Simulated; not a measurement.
**CHAl (singlet): wave-function methods side by side at scale of all distances = 1.978, 6-31G**

Aim: climb from Hartree-Fock through coupled cluster and multireference methods for CHAl (singlet) at one geometry and basis, and see what each rung misses.

Computed with an electronic-structure code, Gaussian basis. Level: 6-31G, core rule «outside noble gas», up to 6 orbitals frozen.

To be run: UHF; CCSD(T) on RHF; CCSD(T) on UHF; BCCD(T) on RHF; CISD; CCSDT(Q) on RHF; CCSDT(Q) on UHF; CISDTQ; CCSDTQ on RHF; CCSDTQ on UHF; CASSCF and MRCISD+Q, 2 electrons in 2 orbitals; CASSCF and NEVPT2, 2 electrons in 2 orbitals; CASSCF and MRCISD+Q, 8 electrons in 9 orbitals; CASSCF and NEVPT2, 8 electrons in 9 orbitals; Full CI.

15 further runs of the same task are left out: 1 for a known fault of the program, 11 that didn't finish, 3 set aside as unsound or not needed.

## (1) What is computed

The geometry derives from a PBE0/def2-TZVP stationary point (not a proven minimum). All distances are scaled together.

3 atoms, charge 0, spin multiplicity 1.

Atoms are counted from 1 here; the program's logs count them from 0.

No contacts short enough for the rule that draws bonds.

In the tables R marks a restricted determinant and U an unrestricted one; 'pair' is the active space of 2 electrons in 2 orbitals; 'valence' is the active space of 8 electrons in 9 orbitals; energies count from the table's Hartree-Fock row.

## (2) UHF

in.yaml

```yaml
crystal:
  periodic: [false, false, false]
  atoms:
    - {symbol: Al, position_ang: [0.000000, 0.066623, 1.228433]}
    - {symbol: C, position_ang: [0.000000, -0.247068, -2.418360]}
    - {symbol: H, position_ang: [0.000000, 1.160666, -4.066530]}
basis:
  gaussian: {orbitals: 6-31G}
magnetization: {spin_polarized: true, initial_magnetization: 0}
hamiltonian: {xc: hf}
output: {orbitals: {seedname: orbitals}}
```

Started as:

```
$ dft run in.yaml --threads 1 --pin off --events-out ev --progress --plain --max-ram 2393MiB
```

Output (excerpt; [...] marks lines left out):

```text
Functional definition: HF
  name "HF"
  cite "Fock, Z. Phys. 61, 126 (1930) doi:10.1007/BF01340294"
  parent pbe
[...]
297 factors; integrals over basis functions are off by at most 1.8e-4 eV
[...]
mean field -7620.13000646 eV, -280.0346126278 hartree, gradient 8.4e-6 eV, S^2 1.846832; 11 other end points of the search recorded, 0 dependent functions left out
reference -7620.13000646 eV, -280.0346126278 hartree; 10, 10 occupied and 14, 14 virtual orbitals, 297 factors
Total energy: -7620.13000646 eV, -280.0346126278 hartree
```

Run time: 1.2 s. Hardware: 1 thread of Arm Neoverse V1, shared host.

From the report: ⟨S²⟩ of the determinant 1.847 (pure singlet: 0.00). The determinant is far from a pure spin state, so its energy mixes those of several spin states (harmless only where they are near-degenerate, as at dissociation).

The unrestricted solution breaks the spin symmetry, so the restricted determinant is unstable here.

## (3) CCSD(T) on RHF

in.yaml: that of step 2 with these lines changed.

```diff
@@ -8,4 +8,3 @@
   gaussian: {orbitals: 6-31G}
-magnetization: {spin_polarized: true, initial_magnetization: 0}
-hamiltonian: {xc: hf}
-output: {orbitals: {seedname: orbitals}}
+magnetization: {spin_polarized: false}
+correlation: {method: ccsd_t, electrons: outside_noble_gas}
```

Launched as before.

Output (excerpt; [...] marks lines left out):

```text
Functional definition: HF
  name "HF"
  cite "Fock, Z. Phys. 61, 126 (1930) doi:10.1007/BF01340294"
  parent pbe
[...]
297 factors; integrals over basis functions are off by at most 1.8e-4 eV
[...]
mean field -7616.58832798 eV, -279.9044583444 hartree, gradient 2.9e-6 eV, S^2 0.000000; 7 other end points of the search recorded, 0 dependent functions left out; unrestricted orbitals would lower it
[...]
determinant -7616.58832798 eV, -279.9044583444 hartree, with singles and doubles -7622.07333639 eV, -280.1060286854 hartree
determinant -7615.88430514 eV, -279.8785859822 hartree, with singles and doubles -7620.89633354 eV, -280.0627746284 hartree
determinant -7613.67612896 eV, -279.7974370043 hartree, with singles and doubles -7619.15678014 eV, -279.9988472203 hartree
unrestricted determinant -7620.13000646 eV, -280.0346126276 hartree, S^2 1.8468
6 core orbitals not correlated: weight in the atoms' cores, before any rotation towards them, 1.000 or more for the frozen orbitals, at most 0.000 for the correlated occupied ones
reference -7616.58832798 eV, -279.9044583444 hartree; 4, 4 occupied and 14, 14 virtual orbitals, 297 factors
second order -3.46635309 eV of doubles, -0.00000000 eV of singles
cycle   1  -4.02228100 eV  change   -6.2e-1 eV  update   2.1e-1
[...]
cycle  24  -5.61859838 eV  change    4.8e-6 eV  update   3.4e-6
perturbative correction -0.72026271 eV, -0.0264691664 hartree
WARN: the results are in doubt because among natural orbitals full CI differs from the method by +0.288 eV
Total energy: -7622.92718908 eV, -280.1374071931 hartree
In doubt: among natural orbitals full CI differs from the method by +0.288 eV
```

Wall time 2.2 s (1 thread of Arm Neoverse V1, shared host).

From the report: correlation -6.3389 eV; T1 0.139; largest double amplitude 0.54. The program marks this result as in doubt; its last lines say why.

## (4) CCSD(T) on UHF

in.yaml: that of step 3 with these lines changed.

```diff
@@ -8,3 +8,3 @@
   gaussian: {orbitals: 6-31G}
-magnetization: {spin_polarized: false}
+magnetization: {spin_polarized: true, initial_magnetization: 0}
 correlation: {method: ccsd_t, electrons: outside_noble_gas}
```

Launched as before.

Output (excerpt; [...] marks lines left out):

```text
Functional definition: HF
  name "HF"
  cite "Fock, Z. Phys. 61, 126 (1930) doi:10.1007/BF01340294"
  parent pbe
[...]
297 factors; integrals over basis functions are off by at most 1.8e-4 eV
[...]
mean field -7620.13000646 eV, -280.0346126278 hartree, gradient 1.4e-9 eV, S^2 1.846832; 52 other end points of the search recorded, 0 dependent functions left out
determinant -7620.13000646 eV, -280.0346126278 hartree, with singles and doubles -7622.25547969 eV, -280.1127223283 hartree
determinant -7620.12660583 eV, -280.0344876569 hartree, with singles and doubles -7622.24616360 eV, -280.1123799681 hartree
determinant -7620.10425275 eV, -280.0336661963 hartree, with singles and doubles -7622.20769024 eV, -280.1109660984 hartree
determinant -7620.08927129 eV, -280.0331156380 hartree, with singles and doubles -7622.18157838 eV, -280.1100065052 hartree
[...]
determinant -7618.22430221 eV, -279.9645792882 hartree, with singles and doubles -7622.29737438 eV, -280.1142619296 hartree
determinant -7618.32515510 eV, -279.9682855638 hartree, with singles and doubles -7622.32902482 eV, -280.1154250621 hartree
determinant -7616.58832798 eV, -279.9044583444 hartree, with singles and doubles -7622.07118878 eV, -280.1059497623 hartree
6 core orbitals not correlated: weight in the atoms' cores, before any rotation towards them, 1.000 or more for the frozen orbitals, at most 0.000 for the correlated occupied ones
reference -7620.13000646 eV, -280.0346126278 hartree; 4, 4 occupied and 14, 14 virtual orbitals, 297 factors
second order -1.21367350 eV of doubles, -0.00000000 eV of singles
cycle   1  -2.29753875 eV  change   -1.7e-6 eV  update   8.2e-6
[...]
cycle   6  -2.29757794 eV  change   -6.8e-6 eV  update   3.4e-6
perturbative correction -0.07600350 eV, -0.0027930772 hartree
Total energy: -7622.50358791 eV, -280.1218401370 hartree
```

Run time: 11 s. Hardware: 1 thread of Arm Neoverse V1, shared host.

From the report: ⟨S²⟩ of the determinant 1.847 (pure singlet: 0.00); correlation -2.3736 eV; T1 0.114; largest double amplitude 0.33. The determinant is far from a pure spin state, so its energy mixes those of several spin states (harmless only where they are near-degenerate, as at dissociation).

## (5) BCCD(T) on RHF

in.yaml: that of step 4 with these lines changed.

```diff
@@ -8,3 +8,3 @@
   gaussian: {orbitals: 6-31G}
-magnetization: {spin_polarized: true, initial_magnetization: 0}
-correlation: {method: ccsd_t, electrons: outside_noble_gas}
+magnetization: {spin_polarized: false}
+correlation: {method: bccd_t, electrons: outside_noble_gas}
```

Same command.

Output (excerpt; [...] marks lines left out):

```text
Functional definition: HF
  name "HF"
  cite "Fock, Z. Phys. 61, 126 (1930) doi:10.1007/BF01340294"
  parent pbe
[...]
297 factors; integrals over basis functions are off by at most 1.8e-4 eV
[...]
mean field -7616.58832798 eV, -279.9044583444 hartree, gradient 2.9e-6 eV, S^2 0.000000; 7 other end points of the search recorded, 0 dependent functions left out; unrestricted orbitals would lower it
[...]
determinant -7616.58832798 eV, -279.9044583444 hartree, with singles and doubles -7622.07333639 eV, -280.1060286854 hartree
determinant -7615.88430514 eV, -279.8785859822 hartree, with singles and doubles -7620.89633354 eV, -280.0627746284 hartree
determinant -7613.67612896 eV, -279.7974370043 hartree, with singles and doubles -7619.15678014 eV, -279.9988472203 hartree
unrestricted determinant -7620.13000646 eV, -280.0346126276 hartree, S^2 1.8468
6 core orbitals not correlated: weight in the atoms' cores, before any rotation towards them, 1.000 or more for the frozen orbitals, at most 0.000 for the correlated occupied ones
reference -7616.58832798 eV, -279.9044583444 hartree; 4, 4 occupied and 14, 14 virtual orbitals, 297 factors
second order -3.46635309 eV of doubles, -0.00000000 eV of singles
cycle   1  -4.15411833 eV  change   -7.5e-1 eV  update   2.1e-1
[...]
cycle  31  -5.73828674 eV  change   -2.9e-6 eV  update   9.2e-6
perturbative correction -0.35759103 eV, -0.0131412279 hartree
WARN: these amplitudes may be one of several solutions (largest doubles amplitude 0.48, level shift 0.26 eV)
Total energy: -7622.68420575 eV, -280.1284777204 hartree
```

Wall time 2.3 s (1 thread of Arm Neoverse V1, shared host).

From the report: correlation -6.0959 eV; largest double amplitude 0.48. The report flags that the cluster equations may have other roots.

## (6) CISD

in.yaml: that of step 5 with these lines changed.

```diff
@@ -8,3 +8,2 @@
   gaussian: {orbitals: 6-31G}
-magnetization: {spin_polarized: false}
-correlation: {method: bccd_t, electrons: outside_noble_gas}
+correlation: {active_space: {ras: {orbitals: [4, 0, 14], electrons: 8, max_holes: 2, max_particles: 2}, fixed_orbitals: true}}
```

The command is unchanged.

Output:

```text
Functional definition: HF
  name "HF"
  cite "Fock, Z. Phys. 61, 126 (1930) doi:10.1007/BF01340294"
  parent pbe
  exchange = exact_x
  correlation = 0
297 factors; integrals over basis functions are off by at most 1.8e-4 eV
mean field evaluation 1: about -7615.8976 eV, gradient 8.3e0 eV
mean field evaluation 2: about -7615.8973 eV, gradient 8.3e0 eV
mean field evaluation 4: about -7616.5671 eV, gradient 1.7e0 eV
mean field evaluation 8: about -7616.5883 eV, gradient 7.2e-3 eV
mean field evaluation 16: about -7615.0274 eV, gradient 5.1e0 eV
mean field evaluation 32: about -7613.6237 eV, gradient 6.1e0 eV
mean field evaluation 64: about -7615.8843 eV, gradient 1.5e-2 eV
mean field -7616.58832798 eV, -279.9044583444 hartree, gradient 2.9e-6 eV, S^2 0.000000; 6 other end points of the search recorded, 0 dependent functions left out
reference -7616.58832798 eV, -279.9044583444 hartree; 10, 10 occupied and 14, 14 virtual orbitals, 297 factors
state -7621.00958435 eV, -280.0669365189 hartree
Total energy: -7621.00958435 eV, -280.0669365189 hartree
```

Wall time 0.51 s (1 thread of Arm Neoverse V1, shared host).

From the report: 2,549 determinants.

## (7) CCSDT(Q) on RHF

in.yaml: that of step 6 with these lines changed.

```diff
@@ -8,2 +8,3 @@
   gaussian: {orbitals: 6-31G}
-correlation: {active_space: {ras: {orbitals: [4, 0, 14], electrons: 8, max_holes: 2, max_particles: 2}, fixed_orbitals: true}}
+magnetization: {spin_polarized: false}
+correlation: {method: ccsdt_q, electrons: outside_noble_gas}
```

The command is unchanged.

Output (excerpt; [...] marks lines left out):

```text
Functional definition: HF
  name "HF"
  cite "Fock, Z. Phys. 61, 126 (1930) doi:10.1007/BF01340294"
  parent pbe
[...]
495 factors; integrals over basis functions are off by at most 6.5e-8 eV
[...]
mean field -7616.58836055 eV, -279.9044595414 hartree, gradient 2.8e-6 eV, S^2 0.000000; 7 other end points of the search recorded, 0 dependent functions left out; unrestricted orbitals would lower it
[...]
determinant -7616.58836055 eV, -279.9044595414 hartree, with singles and doubles -7622.07332344 eV, -280.1060282096 hartree
determinant -7615.88435454 eV, -279.8785877975 hartree, with singles and doubles -7620.89619420 eV, -280.0627695079 hartree
determinant -7613.67619483 eV, -279.7974394248 hartree, with singles and doubles -7619.15687245 eV, -279.9988506123 hartree
unrestricted determinant -7620.13003648 eV, -280.0346137312 hartree, S^2 1.8468
6 core orbitals not correlated: weight in the atoms' cores, before any rotation towards them, 1.000 or more for the frozen orbitals, at most 0.000 for the correlated occupied ones
reference -7616.58836055 eV, -279.9044595414 hartree; 4, 4 occupied and 14, 14 virtual orbitals, 495 factors
second order -3.46636831 eV of doubles, -0.00000000 eV of singles
cycle   1  -4.02227824 eV  change   -6.2e-1 eV  update   2.2e-1
[...]
cycle   4  -5.97719631 eV  change    9.3e-7 eV  update   8.5e-7
perturbative correction -0.12149887 eV, -0.0044650013 hartree
WARN: the results are in doubt because among natural orbitals full CI differs from the method by +0.106 eV
Total energy: -7622.68705574 eV, -280.1285824555 hartree
In doubt: among natural orbitals full CI differs from the method by +0.106 eV
```

Run time: 3.9 s. Hardware: 1 thread of Arm Neoverse V1, shared host.

From the report: correlation -6.0987 eV; T1 0.154; largest double amplitude 0.62. The program marks this result as in doubt; its last lines say why.

## (8) CCSDT(Q) on UHF

in.yaml: that of step 7 with these lines changed.

```diff
@@ -8,3 +8,3 @@
   gaussian: {orbitals: 6-31G}
-magnetization: {spin_polarized: false}
+magnetization: {spin_polarized: true, initial_magnetization: 0}
 correlation: {method: ccsdt_q, electrons: outside_noble_gas}
```

Launched as before.

Output (excerpt; [...] marks lines left out):

```text
Functional definition: HF
  name "HF"
  cite "Fock, Z. Phys. 61, 126 (1930) doi:10.1007/BF01340294"
  parent pbe
[...]
495 factors; integrals over basis functions are off by at most 6.5e-8 eV
[...]
mean field -7620.13003649 eV, -280.0346137313 hartree, gradient 1.2e-6 eV, S^2 1.846831; 50 other end points of the search recorded, 0 dependent functions left out
determinant -7620.13003649 eV, -280.0346137313 hartree, with singles and doubles -7622.25550075 eV, -280.1127231021 hartree
determinant -7620.12663323 eV, -280.0344886639 hartree, with singles and doubles -7622.24617089 eV, -280.1123802361 hartree
determinant -7620.10428078 eV, -280.0336672266 hartree, with singles and doubles -7622.20769208 eV, -280.1109661660 hartree
determinant -7620.08929921 eV, -280.0331166638 hartree, with singles and doubles -7622.18158303 eV, -280.1100066761 hartree
[...]
determinant -7618.32518739 eV, -279.9682867502 hartree, with singles and doubles -7622.32901507 eV, -280.1154247036 hartree
determinant -7616.58836055 eV, -279.9044595414 hartree, with singles and doubles -7622.07117122 eV, -280.1059491170 hartree
6 core orbitals not correlated: weight in the atoms' cores, before any rotation towards them, 1.000 or more for the frozen orbitals, at most 0.000 for the correlated occupied ones
reference -7620.13003649 eV, -280.0346137313 hartree; 4, 4 occupied and 14, 14 virtual orbitals, 495 factors
second order -1.21368795 eV of doubles, -0.00000000 eV of singles
cycle   1  -1.65132681 eV  change   -4.4e-1 eV  update   7.8e-2
[...]
cycle  11  -2.52694690 eV  change   -1.9e-7 eV  update   1.1e-7
perturbative correction -0.06308988 eV, -0.0023185101 hartree
WARN: the results are in doubt because among natural orbitals the method converges to other amplitudes
Total energy: -7622.72007327 eV, -280.1297958273 hartree
In doubt: among natural orbitals the method converges to other amplitudes
```

Run time: 20 s. Hardware: 1 thread of Arm Neoverse V1, shared host.

From the report: ⟨S²⟩ of the determinant 1.847 (pure singlet: 0.00); correlation -2.5900 eV; T1 0.164; largest double amplitude 0.43. The determinant is far from a pure spin state, so its energy mixes those of several spin states (harmless only where they are near-degenerate, as at dissociation). Mind the lines of doubt at the end of the log.

## (9) CISDTQ

in.yaml: that of step 8 with these lines changed.

```diff
@@ -8,3 +8,2 @@
   gaussian: {orbitals: 6-31G}
-magnetization: {spin_polarized: true, initial_magnetization: 0}
-correlation: {method: ccsdt_q, electrons: outside_noble_gas}
+correlation: {active_space: {ras: {orbitals: [4, 0, 14], electrons: 8, max_holes: 4, max_particles: 4}, fixed_orbitals: true}}
```

The command is unchanged.

Output:

```text
Functional definition: HF
  name "HF"
  cite "Fock, Z. Phys. 61, 126 (1930) doi:10.1007/BF01340294"
  parent pbe
  exchange = exact_x
  correlation = 0
297 factors; integrals over basis functions are off by at most 1.8e-4 eV
mean field evaluation 1: about -7615.8976 eV, gradient 8.3e0 eV
mean field evaluation 2: about -7615.8973 eV, gradient 8.3e0 eV
mean field evaluation 4: about -7616.5671 eV, gradient 1.7e0 eV
mean field evaluation 8: about -7616.5883 eV, gradient 7.2e-3 eV
mean field evaluation 16: about -7615.0274 eV, gradient 5.1e0 eV
mean field evaluation 32: about -7613.6237 eV, gradient 6.1e0 eV
mean field evaluation 64: about -7615.8843 eV, gradient 1.5e-2 eV
mean field -7616.58832798 eV, -279.9044583444 hartree, gradient 2.9e-6 eV, S^2 0.000000; 6 other end points of the search recorded, 0 dependent functions left out
reference -7616.58832798 eV, -279.9044583444 hartree; 10, 10 occupied and 14, 14 virtual orbitals, 297 factors
state -7622.37833437 eV, -280.1172371545 hartree
Total energy: -7622.37833437 eV, -280.1172371545 hartree
```

Run time: 4.3 s. Hardware: 1 thread of Arm Neoverse V1, shared host.

From the report: 269,499 determinants.

## (10) CCSDTQ on RHF

in.yaml: that of step 9 with these lines changed.

```diff
@@ -8,2 +8,3 @@
   gaussian: {orbitals: 6-31G}
-correlation: {active_space: {ras: {orbitals: [4, 0, 14], electrons: 8, max_holes: 4, max_particles: 4}, fixed_orbitals: true}}
+magnetization: {spin_polarized: false}
+correlation: {method: ccsdtq, electrons: outside_noble_gas}
```

Launched as before.

Output (excerpt; [...] marks lines left out):

```text
Functional definition: HF
  name "HF"
  cite "Fock, Z. Phys. 61, 126 (1930) doi:10.1007/BF01340294"
  parent pbe
[...]
495 factors; integrals over basis functions are off by at most 6.5e-8 eV
[...]
mean field -7616.58836055 eV, -279.9044595414 hartree, gradient 2.8e-6 eV, S^2 0.000000; 7 other end points of the search recorded, 0 dependent functions left out; unrestricted orbitals would lower it
[...]
determinant -7616.58836055 eV, -279.9044595414 hartree, with singles and doubles -7622.07332344 eV, -280.1060282096 hartree
determinant -7615.88435454 eV, -279.8785877975 hartree, with singles and doubles -7620.89619420 eV, -280.0627695079 hartree
determinant -7613.67619483 eV, -279.7974394248 hartree, with singles and doubles -7619.15687245 eV, -279.9988506123 hartree
unrestricted determinant -7620.13003648 eV, -280.0346137312 hartree, S^2 1.8468
6 core orbitals not correlated: weight in the atoms' cores, before any rotation towards them, 1.000 or more for the frozen orbitals, at most 0.000 for the correlated occupied ones
reference -7616.58836055 eV, -279.9044595414 hartree; 4, 4 occupied and 14, 14 virtual orbitals, 495 factors
second order -3.46636831 eV of doubles, -0.00000000 eV of singles
cycle   1  -4.02227664 eV  change   -6.2e-1 eV  update   2.2e-1
[...]
cycle  18  -5.97644432 eV  change    1.9e-8 eV  update   4.6e-7
WARN: these amplitudes may be one of several solutions (largest doubles amplitude 0.62, level shift 0.26 eV)
Total energy: -7622.56480487 eV, -280.1240898190 hartree
```

It took 37 s on 1 thread of Arm Neoverse V1, shared host.

From the report: correlation -5.9764 eV; T1 0.154; largest double amplitude 0.62. The report flags that the cluster equations may have other roots.

## (11) CCSDTQ on UHF

in.yaml: that of step 10 with these lines changed.

```diff
@@ -8,3 +8,3 @@
   gaussian: {orbitals: 6-31G}
-magnetization: {spin_polarized: false}
+magnetization: {spin_polarized: true, initial_magnetization: 0}
 correlation: {method: ccsdtq, electrons: outside_noble_gas}
```

Same command.

Output (excerpt; [...] marks lines left out):

```text
Functional definition: HF
  name "HF"
  cite "Fock, Z. Phys. 61, 126 (1930) doi:10.1007/BF01340294"
  parent pbe
[...]
495 factors; integrals over basis functions are off by at most 6.5e-8 eV
[...]
mean field -7620.13003649 eV, -280.0346137313 hartree, gradient 1.2e-6 eV, S^2 1.846831; 50 other end points of the search recorded, 0 dependent functions left out
determinant -7620.13003649 eV, -280.0346137313 hartree, with singles and doubles -7622.25550075 eV, -280.1127231021 hartree
determinant -7620.12663323 eV, -280.0344886639 hartree, with singles and doubles -7622.24617089 eV, -280.1123802361 hartree
determinant -7620.10428078 eV, -280.0336672266 hartree, with singles and doubles -7622.20769208 eV, -280.1109661660 hartree
determinant -7620.08929921 eV, -280.0331166638 hartree, with singles and doubles -7622.18158303 eV, -280.1100066761 hartree
[...]
determinant -7618.22433367 eV, -279.9645804443 hartree, with singles and doubles -7622.29738078 eV, -280.1142621651 hartree
determinant -7618.32518739 eV, -279.9682867502 hartree, with singles and doubles -7622.32901507 eV, -280.1154247036 hartree
determinant -7616.58836055 eV, -279.9044595414 hartree, with singles and doubles -7622.07117122 eV, -280.1059491170 hartree
6 core orbitals not correlated: weight in the atoms' cores, before any rotation towards them, 1.000 or more for the frozen orbitals, at most 0.000 for the correlated occupied ones
reference -7620.13003649 eV, -280.0346137313 hartree; 4, 4 occupied and 14, 14 virtual orbitals, 495 factors
second order -1.21368795 eV of doubles, -0.00000000 eV of singles
cycle   1  -1.65132681 eV  change   -4.4e-1 eV  update   7.8e-2
[...]
cycle  13  -2.63056728 eV  change   -1.0e-7 eV  update   9.8e-7
WARN: the results are in doubt because among natural orbitals full CI differs from the method by +0.133 eV
Total energy: -7622.76060377 eV, -280.1312852957 hartree
In doubt: among natural orbitals full CI differs from the method by +0.133 eV
```

It took 1.9 min on 1 thread of Arm Neoverse V1, shared host.

From the report: ⟨S²⟩ of the determinant 1.847 (pure singlet: 0.00); correlation -2.6306 eV; T1 0.192; largest double amplitude 0.75. The determinant is far from a pure spin state, so its energy mixes those of several spin states (harmless only where they are near-degenerate, as at dissociation). Mind the lines of doubt at the end of the log.

(Part 1 of 2 ends here.)
